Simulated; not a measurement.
One crystal and one scan (energy against volume) at two levels, PBEsol (plane waves to 420 eV, PAW, scalar-relativistic) and PBE (plane waves to 420 eV, PAW, scalar-relativistic), each from its own relaxed cell and on its own mesh. The cell shown is that of PBEsol.

MgO (rock salt)

```yaml
crystal:
  lattice:
    - [0.00000, 2.10707, 2.10707]
    - [2.10707, 0.00000, 2.10707]
    - [2.10707, 2.10707, 0.00000]
  atoms:
    - { symbol: Mg, position: [0.00000, 0.00000, 0.00000] }
    - { symbol: O, position: [0.50000, 0.50000, 0.50000] }
```

E(V) scan at fixed shape, V₀ the volume above. Symmetry pins the atoms to their sites.

The energy includes the smearing's −TS. MgO was relaxed with its symmetry unable to fall. The relaxation of MgO began in Pnma and ended in this group. Percentages come from the unrounded values.

Results of PBEsol:

- Lattice constant a (Å) = 4.214
- Bulk modulus B₀ (third-order Birch-Murnaghan fit) (GPa) = 157.4

Question: What does PBE give for the same quantities?

Answer: 
```csv
quantity,PBE,PBEsol − PBE
Lattice constant a (Å),4.254,-0.040 (-0.9 %)
Bulk modulus B₀ (third-order Birch-Murnaghan fit) (GPa),149.1,+8.3 (+5.6 %)
```

PBEsol gives the higher value for: bulk modulus B₀. PBEsol gives the lower value for: lattice constant a. For the lattice constant a the reference is 4.189 Å (measured, corrected to the static lattice; as given in Daniel Mejia-Rodriguez, S. B. Trickey, Physical Review B (2018), arXiv:1807.09216): PBEsol lies nearer. For the bulk modulus B₀ the reference is 169.8 GPa (measured, corrected to the static lattice; as given in Daniel Mejia-Rodriguez, S. B. Trickey, Physical Review B (2018), arXiv:1807.09216): both lie below it, PBEsol nearer. 

(A scan under strain: stresses follow from slopes of the energy per volume, elastic moduli from its curvatures.)
